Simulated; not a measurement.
# AlPH+ (triplet): one geometry, many settings, part 2 of 2

Gaussian basis; the settings change from run to run.

**9. CCSDT/6-31++G****

in.yaml

```yaml
crystal:
  periodic: [false, false, false]
  atoms:
    - {symbol: Al, position_ang: [0.000000, 0.000000, 0.187600]}
    - {symbol: P, position_ang: [0.000000, 0.000000, -1.956600]}
    - {symbol: H, position_ang: [0.000000, 0.000000, 1.769000]}
basis:
  gaussian: {orbitals: "6-31++G**"}
total_charge: 1
magnetization: {spin_polarized: true, initial_magnetization: 2}
hamiltonian: {xc: {name: PBE0}}
correlation: {method: ccsdt, electrons: outside_noble_gas}
```

Started as:

```console
> dft run in.yaml --threads 1 --pin off --events-out ev --progress --plain --max-ram 2393MiB
```

Log:

```text
Functional definition: PBE0
  name "PBE0"
  cite "Adamo & Barone, J. Chem. Phys. 110, 6158 (1999) doi:10.1063/1.478522"
  cite "Perdew, Burke & Ernzerhof, Phys. Rev. Lett. 77, 3865 (1996) doi:10.1103/PhysRevLett.77.3865"
  parent pbe
  parameter a = 0.25
  parameter kappa = 0.804
  parameter beta = 0.06672455060314922
  exchange = (1 - a)*pbe_x(kappa = kappa, mu = beta*pi^2/3) + a*exact_x
  correlation = pbe_c(beta = beta)
772 factors; integrals over basis functions are off by at most 2.1e-7 eV
mean field evaluation 1: about -15883.1951 eV, gradient 1.2e1 eV
mean field evaluation 2: about -15883.2661 eV, gradient 1.2e1 eV
mean field evaluation 4: about -15884.4248 eV, gradient 1.8e0 eV
mean field evaluation 8: about -15884.4591 eV, gradient 6.1e-2 eV
mean field evaluation 16: about -15884.4591 eV, gradient 5.7e-5 eV
mean field -15884.45913596 eV, -583.7431063735 hartree, gradient 4.5e-6 eV, S^2 2.005345; 0 other end points of the search recorded, 0 dependent functions left out
10 core orbitals not correlated: weight in the atoms' cores, before any rotation towards them, 1.000 or more for the frozen orbitals, at most 0.000 for the correlated occupied ones
reference -15861.47263019 eV, -582.8983678672 hartree; 5, 3 occupied and 37, 39 virtual orbitals, 772 factors
second order -3.16555850 eV of doubles, -0.11989316 eV of singles
cycle   1  -3.73649311 eV  change   -4.5e-1 eV  update   6.6e-2
cycle   2  -3.96762600 eV  change   -2.3e-1 eV  update   2.9e-2
cycle   3  -4.06309140 eV  change   -9.5e-2 eV  update   1.6e-2
cycle   4  -4.06327190 eV  change   -1.8e-4 eV  update   6.5e-3
cycle   5  -4.06749497 eV  change   -4.2e-3 eV  update   2.9e-3
cycle   6  -4.06842441 eV  change   -9.3e-4 eV  update   1.3e-3
cycle   7  -4.06786736 eV  change    5.6e-4 eV  update   6.5e-4
cycle   8  -4.06817011 eV  change   -3.0e-4 eV  update   3.9e-4
cycle   9  -4.06832892 eV  change   -1.6e-4 eV  update   2.0e-4
cycle  10  -4.06816239 eV  change    1.7e-4 eV  update   9.8e-5
cycle  11  -4.06823469 eV  change   -7.2e-5 eV  update   5.1e-5
cycle  12  -4.06824072 eV  change   -6.0e-6 eV  update   2.0e-5
cycle  13  -4.06824981 eV  change   -9.1e-6 eV  update   9.1e-6
cycle  14  -4.06824927 eV  change    5.4e-7 eV  update   3.6e-6
cycle  15  -4.06824649 eV  change    2.8e-6 eV  update   1.5e-6
cycle  16  -4.06824590 eV  change    5.8e-7 eV  update   7.4e-7
Total energy: -15865.54087609 eV, -583.0478731466 hartree
```

Wall time 8.5 s (1 thread of Arm Neoverse V2, shared host).

From the report: ⟨S²⟩ of the determinant 2.005 (pure triplet: 2.00); correlation -4.0682 eV; T1 0.012; largest double amplitude 0.05. The orbitals are Kohn-Sham ones, so correlation energy and T1 don't compare with those on Hartree-Fock orbitals.

**10. CCSD on ROHF/def2-mTZVP**

in.yaml

```yaml
crystal:
  periodic: [false, false, false]
  atoms:
    - {symbol: Al, position_ang: [0.000000, 0.000000, 0.187600]}
    - {symbol: P, position_ang: [0.000000, 0.000000, -1.956600]}
    - {symbol: H, position_ang: [0.000000, 0.000000, 1.769000]}
basis:
  gaussian: {orbitals: def2-mTZVP}
total_charge: 1
magnetization: {spin_polarized: false, initial_magnetization: 2}
correlation: {method: ccsd, electrons: all, diis_vectors: 1}
output: {forces: true}
```

Launched as before.

Log:

```text
Functional definition: HF
  name "HF"
  cite "Fock, Z. Phys. 61, 126 (1930) doi:10.1007/BF01340294"
  parent pbe
  exchange = exact_x
  correlation = 0
402 factors; integrals over basis functions are off by at most 1.2e-3 eV
mean field evaluation 1: about -15861.7089 eV, gradient 1.1e1 eV
mean field evaluation 2: about -15861.8238 eV, gradient 1.1e1 eV
mean field evaluation 4: about -15862.3940 eV, gradient 1.5e0 eV
mean field evaluation 8: about -15862.4080 eV, gradient 2.7e-3 eV
mean field evaluation 16: about -15862.3886 eV, gradient 1.9e0 eV
mean field evaluation 32: about -15853.8400 eV, gradient 3.9e-2 eV
mean field evaluation 64: about -15848.2246 eV, gradient 1.7e-2 eV
mean field evaluation 96: about -15860.3770 eV, gradient 9.0e-2 eV
mean field -15862.40801983 eV, -582.9327428026 hartree, gradient 1.8e-6 eV, S^2 2.000000; 1 other end points of the search recorded, 0 dependent functions left out
mean field evaluation 128: about -15862.5242 eV, gradient 4.6e-1 eV
determinant -15862.40801983 eV, -582.9327428026 hartree, with singles and doubles -15868.91948261 eV, -583.1720346458 hartree
determinant -15860.37735765 eV, -582.8581173438 hartree, with singles and doubles -15867.03517767 eV, -583.1027877165 hartree
reference -15862.40801983 eV, -582.9327428026 hartree; 15, 13 occupied and 32, 34 virtual orbitals, 402 factors
second order -5.69543384 eV of doubles, -0.07438163 eV of singles
cycle   1  -6.51124959 eV  change    2.1e-4 eV  update   4.2e-4
cycle   2  -6.51135777 eV  change   -1.1e-4 eV  update   2.6e-4
cycle   3  -6.51132089 eV  change    3.7e-5 eV  update   1.1e-4
cycle   4  -6.51133984 eV  change   -1.9e-5 eV  update   4.9e-5
cycle   5  -6.51136163 eV  change   -2.2e-5 eV  update   2.7e-5
cycle   6  -6.51137052 eV  change   -8.9e-6 eV  update   1.7e-5
cycle   7  -6.51138067 eV  change   -1.0e-5 eV  update   1.1e-5
cycle   8  -6.51138158 eV  change   -9.0e-7 eV  update   5.9e-6
cycle   9  -6.51138309 eV  change   -1.5e-6 eV  update   3.1e-6
cycle  10  -6.51138285 eV  change    2.3e-7 eV  update   1.9e-6
cycle  11  -6.51138336 eV  change   -5.1e-7 eV  update   1.3e-6
cycle  12  -6.51138330 eV  change    6.3e-8 eV  update   7.8e-7
the calculation of the forces begins
Total energy: -15868.91940313 eV, -583.1720317253 hartree
Atom 0 at     0.000000     0.000000     0.187600 Å, force     0.000000    -0.000000     2.606268 eV/Å
Atom 1 at     0.000000     0.000000    -1.956600 Å, force    -0.000000     0.000000    -2.473928 eV/Å
Atom 2 at     0.000000     0.000000     1.769000 Å, force    -0.000000     0.000000    -0.132340 eV/Å
Dipole moment:     0.000000    -0.000000     0.631790 e Å
```

Wall time 13 s (1 thread of Arm Neoverse V2, shared host).

From the report: correlation -6.5114 eV; T1 0.012; largest double amplitude 0.06.

**11. The runs in one table**

Where basis and cores are those of an earlier FCI/6-31G run (-15862.4350 eV), and the state is the same kind, the miss against it is given. † marks a result that the program doubts.

```
                                             level         correlated  functions  energy (eV)  from FCI (meV)    time
                     BCCD/6-31G (on PBE0 orbitals)            valence         28  -15862.3000           135.0     3 s
CCSD(T)/def2-SVP (on PBE orbitals, relativity set)                all         41  -15892.6631                   3.3 s
                            MRCISD+Q(4,3)/6-31G* †  outside noble gas         40  -15865.3896                  0.96 s
                             MRCISD+Q(2,6)/6-31G †  outside noble gas         28  -15862.4113            23.8   2.1 s
    MRCISD+Q(6,5)/def2-SVP (beside a point charge)  outside noble gas         41  -15859.8619                  0.84 s
                                   CISD/cc-pVTZ-DK            valence         82  -15901.7941                     7 s
                                 BCCD on UHF/6-31G                all         28  -15862.5376                   2.8 s
                CCSDT/6-31++G** (on PBE0 orbitals)  outside noble gas         52  -15865.5409                   8.5 s
                           CCSD on ROHF/def2-mTZVP                all         47  -15868.9194                    13 s
```

**12. Outcome**

The summary covers parts 1 to 2.

```
quantity                                                   value
    runs                                                       9
quickest  MRCISD+Q(6,5)/def2-SVP (beside a point charge), 0.84 s
 slowest                           CCSD on ROHF/def2-mTZVP, 13 s
```

**Reading.** Total energies in different bases, with other cores or another treatment of relativity can't be set against each other. CCSD on ROHF/def2-mTZVP took 15 times as long as MRCISD+Q(6,5)/def2-SVP (beside a point charge); the jobs differ in more than the method. Among the correlated runs with a miss given, it spans +24 to +135 meV. Cores frozen from Kohn-Sham orbitals shift the total energy.
